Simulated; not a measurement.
# AlH₃O₂: trial inputs and their diagnosis

Aim: try 3 inputs for AlH₃O₂ as typed, read how each ends, and find what has to change.

Computed with an electronic-structure code, Gaussian basis. Level: the settings change from run to run.

### 1 The geometry

The structure was relaxed beforehand with PBE0-D4 in a triple-zeta def2 set.

SMILES `[OH][AlH][OH]`, 6 atoms, charge 0, spin multiplicity 1.

Atoms are counted from 1 here; the program's logs count them from 0.

Bond lengths: O1–Al2 1.692 Å, O1–H4 0.954 Å, Al2–O3 1.692 Å, Al2–H5 1.565 Å, O3–H6 0.954 Å. Angles: Al2–O1–H4 126.6°, O1–Al2–O3 124.1°, O1–Al2–H5 117.9°, O3–Al2–H5 117.9°, Al2–O3–H6 126.5°.

### 2 Try 1

in.yaml

```yaml
crystal:
  periodic: [false, false, false]
  atoms:
    - {symbol: O, position_ang: [-2.796554, -0.675605, -1.657504]}
    - {symbol: Al, position_ang: [0.592148, 0.675824, -0.921716]}
    - {symbol: O, position_ang: [2.410318, 0.123360, 2.278341]}
    - {symbol: H, position_ang: [-3.980836, -1.846757, -0.378858]}
    - {symbol: H, position_ang: [2.143363, 2.554342, -3.355260]}
    - {symbol: H, position_ang: [1.724181, -0.971741, 3.933356]}
basis:
  gaussian: {orbitals: 6-31G, final_grid: {core_spheres: 5, valence_spheres: 4, degree: 11}}
hamiltonian: {xc: {name: PBE0-DH}}
output: {forces: true}
```

The run is started by

```bash
> dft run in.yaml --threads 4 --pin off --events-out ev --progress --plain --max-ram 10444MiB
```

The program printed:

```text
Functional definition: PBE0-DH
  name "PBE0-DH"
  cite "Brémond & Adamo, J. Chem. Phys. 135, 024106 (2011) doi:10.1063/1.3604569"
  cite "Perdew, Burke & Ernzerhof, Phys. Rev. Lett. 77, 3865 (1996) doi:10.1103/PhysRevLett.77.3865"
  parameter a = 1/2
  parameter c = 1/8
  exchange = (1 - a)*pbe_x + a*exact_x
  correlation = (1 - c)*pbe_c + c*(mp2_os + mp2_ss)
389 factors; integrals over basis functions are off by at most 2.9e-4 eV
mean field evaluation 1: about -10665.0961 eV, gradient 1.0e2 eV
mean field evaluation 2: about -10665.0919 eV, gradient 1.0e2 eV
mean field evaluation 4: about -10636.4684 eV, gradient 1.1e2 eV
mean field evaluation 8: about -10703.2495 eV, gradient 7.8e0 eV
mean field evaluation 16: about -10703.8425 eV, gradient 1.2e-5 eV
mean field evaluation 32: about -10703.7914 eV, gradient 5.0e-1 eV
mean field evaluation 64: about -10703.7056 eV, gradient 6.1e-1 eV
mean field evaluation 96: about -10691.0701 eV, gradient 1.5e1 eV
mean field -10703.84250903 eV, -393.3589568818 hartree, gradient 1.3e-6 eV, S^2 0.000000; 6 other end points of the search recorded, 0 dependent functions left out; unrestricted orbitals would lower it
7 core orbitals not correlated: weight in the atoms' cores, before any rotation towards them, 1.000 or more for the frozen orbitals, at most 0.000 for the correlated occupied ones
reference -10703.84253006 eV, -393.3589576545 hartree; 9, 9 occupied and 21, 21 virtual orbitals, 389 factors
second order -31.55395951 eV of doubles, -0.00000000 eV of singles
the calculation of the forces begins
mean field evaluation 128: about -10703.8438 eV, gradient 6.2e-2 eV
Total energy: -10707.78677500 eV, -393.5039059825 hartree
Atom 0 at    -2.796554    -0.675605    -1.657504 Å, force    -3.767334    -4.392563     5.533415 eV/Å
Atom 1 at     0.592148     0.675824    -0.921716 Å, force    -0.085765    -0.104568     0.134565 eV/Å
Atom 2 at     2.410318     0.123360     2.278341 Å, force    -3.443691    -4.343977     5.776192 eV/Å
Atom 3 at    -3.980836    -1.846757    -0.378858 Å, force     4.721963     4.758282    -5.293031 eV/Å
Atom 4 at     2.143363     2.554342    -3.355260 Å, force    -0.328214    -0.397402     0.514926 eV/Å
Atom 5 at     1.724181    -0.971741     3.933356 Å, force     2.903041     4.480228    -6.666067 eV/Å
Dipole moment:    -0.193316    -0.233885     0.302938 e Å
```

It took 0.65 s on 4 threads of Intel Xeon 6975P-C, shared host.

**Diagnosis.** It ended without an error, which proves nothing about the input. The geometry is stretched to more than twice its size. The shortest distance is 2.10 Å (O1–H4), against 0.95 Å in the relaxed molecule. Its energy is no property of the relaxed molecule. Cure: use the relaxed coordinates.

### 3 Try 2

in.yaml

```yaml
crystal:
  periodic: [true, true, true]
  atoms:
    - {symbol: O, position_ang: [-1.271161, -0.307093, -0.753411]}
    - {symbol: Al, position_ang: [0.269158, 0.307193, -0.418962]}
    - {symbol: O, position_ang: [1.095599, 0.056073, 1.035610]}
    - {symbol: H, position_ang: [-1.809471, -0.839435, -0.172208]}
    - {symbol: H, position_ang: [0.974256, 1.161064, -1.525118]}
    - {symbol: H, position_ang: [0.783718, -0.441701, 1.787889]}
basis:
  gaussian: {orbitals: 6-31G}
hamiltonian: {xc: {name: PBEsol}, dispersion: d3bj}
```

Same command.

The program printed:

```text
Error: YAML parse error: error: line 2 column 3: crystal: missing field `lattice` (a structure is typed as `lattice` and `atoms`, a molecule's as `atoms` in Å alone, or read from a run's directory, `checkpoint`)
 --> <input>:2:3
  |
1 | crystal:
2 |   periodic: [true, true, true]
  |   ^ crystal: missing field `lattice` (a structure is typed as `lattice` and `atoms`, a molecule's as `atoms` in Å alone, or read from a run's directory, `checkpoint`)
3 |   atoms:
4 |     - {symbol: O, position_ang: [-1.271161, -0.307093, -0.753411]}
  |
```

Wall time 0.05 s (4 threads of Intel Xeon 6975P-C, shared host).

**Diagnosis.** The program refused the input. The molecule is marked periodic without a cell. Cure: set periodic to false, or give a lattice.

### 4 Try 3

in.yaml

```yaml
crystal:
  periodic: [false, false, false]
  atoms:
    - {symbol: O, position_ang: [-1.271161, -0.307093, -0.753411]}
    - {symbol: Al, position_ang: [0.269158, 0.307193, -0.418962]}
    - {symbol: O, position_ang: [1.095599, 0.056073, 1.035610]}
    - {symbol: H, position_ang: [-1.809471, -0.839435, -0.172208]}
    - {symbol: H, position_ang: [0.974256, 1.161064, -1.525118]}
    - {symbol: H, position_ang: [0.783718, -0.441701, 1.787889]}
basis:
  gaussian: {orbitals: 6-31G, fitting: {mean_field: def2-universal-jkfit}}
total_charge: -2
hamiltonian: {xc: {name: PBEsol}}
```

Launched as before.

The program printed:

```text
Functional definition: PBEsol
  name "PBEsol"
  cite "Perdew et al., Phys. Rev. Lett. 100, 136406 (2008) doi:10.1103/PhysRevLett.100.136406"
  cite "Perdew, Burke & Ernzerhof, Phys. Rev. Lett. 77, 3865 (1996) doi:10.1103/PhysRevLett.77.3865"
  parent pbesol
  exchange = pbesol_x
  correlation = pbesol_c
336 factors; integrals over basis functions are off by at most 8.9e-2 eV
mean field evaluation 1: about -10687.3128 eV, gradient 5.5e1 eV
mean field evaluation 2: about -10668.6075 eV, gradient 1.1e2 eV
mean field evaluation 4: about -10695.1564 eV, gradient 1.0e1 eV
mean field evaluation 8: about -10694.9337 eV, gradient 6.5e0 eV
mean field evaluation 16: about -10695.9831 eV, gradient 1.5e-2 eV
mean field evaluation 32: about -10695.5780 eV, gradient 6.9e-5 eV
mean field -10695.98310588 eV, -393.0701291435 hartree, gradient 4.7e-5 eV, S^2 0.000000; 1 other end points of the search recorded, 0 dependent functions left out
reference -10695.98314430 eV, -393.0701305554 hartree; 17, 17 occupied and 20, 20 virtual orbitals, 336 factors
Total energy: -10695.98314430 eV, -393.0701305554 hartree
```

Run time: 0.5 s. Hardware: 4 threads of Intel Xeon 6975P-C, shared host.

**Diagnosis.** The run converged, but a converged run isn't a right one. The charge is far from anything that the molecule holds. It asks for charge -2; the species has 0. Its energy belongs to another ion. To mend it, type the charge that the molecule really has.

### 5 How the tries ended

```csv
try,level,ended,cause,time
1,PBE0-DH/6-31G,converged,the geometry is stretched to more than twice its size,0.65 s
2,PBEsol/6-31G,refused,the molecule is marked periodic without a cell,0.05 s
3,PBEsol/6-31G,converged,the charge is far from anything that the molecule holds,0.5 s
```

2 converged, 1 refused. A refusal costs next to no computing time. The dangerous case is the input that converges on a wrong geometry, charge, spin, basis or grid: often only a look at the input shows it.
